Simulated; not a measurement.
According to PBE in a plane-wave PAW code, CdIn$_{2}$Te$_{4}$ in the tetragonal phase (I-4; Cd on 2a, In on 2b, In on 2c, Te on 8g) relaxes to a = 6.408 Å, c = 12.700 Å. Cd has 4 nearest neighbours from 2.88 Å (tetrahedral); In on 2b has 4 nearest neighbours from 2.85 Å (tetrahedral); In on 2c has 4 nearest neighbours from 2.85 Å (tetrahedral); Te has 3 nearest neighbours from 2.85 Å (trigonal pyramidal). Against the elements it lies at -0.38 eV/atom, with no fitted shifts.

The Kohn–Sham gap is 0.84 eV (direct). The valence maximum lies at Γ and the conduction minimum at Γ. Electrons at the band edge weigh 0.089, 0.089, 0.12 mₑ (principal values).

The bulk modulus is 20.8 GPa.

Measured, for comparison: gap (eV) 1.26 [temperature not stated; as given in Sangtae Kim, Miso Lee, Changho Hong et al., Scientific Data (2020), doi:10.1038/s41597-020-00723-8] against 0.84 (no spin–orbit coupling). The calculation is for a static lattice.

The workflow started from an entry of the Crystallography Open Database (COD). Its standing as an ambient phase is unchecked. Symmetry was held in the PBE relaxation; its stability against distortions is not shown here. The references are the lowest solids computed at this level, not always the standard phases. Spin–orbit coupling is left out wherever it is not named.

Potentials: the later of the program's two PAW sets.
